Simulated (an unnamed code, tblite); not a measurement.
How well does each level of theory give the equilibrium volume per atom of wurtzite ZnO?

Reference value: 11.89 Å³/atom (measured, 4 K, not corrected to a static lattice; as tabulated in arXiv:1206.3780).

**Question.** Put these levels in order of the equilibrium volume per atom that they give for wurtzite ZnO, smallest first: GFN1-xTB (tblite), PBE (unnamed code), PBE-D4 (unnamed code).

**Answer.** PBE-D4 (12.02 Å³/atom), PBE (12.32 Å³/atom), GFN1-xTB (15.51 Å³/atom)

Differences against the reference: GFN1-xTB +30 %, PBE +3.6 %, PBE-D4 +1.1 %.

The reference has no zero-point or thermal correction, while the calculations are for a static lattice, so the differences are not the levels' errors alone. A static lattice is as a rule a little smaller than the measured one.  GFN1-xTB: the cell moved over 20 % in volume from its start. GFN1-xTB: the method was fitted mainly to molecules. GFN1-xTB: this level closes the gap of the solid. GFN1-xTB: the run uses a supercell at the zone centre in place of a k mesh. Cutoffs and k meshes differ between the levels. The unnamed code's density-functional and Hartree–Fock values are scalar-relativistic unless marked +SOC, with PAW data made under PBE.

Differences are worked out from the printed values.
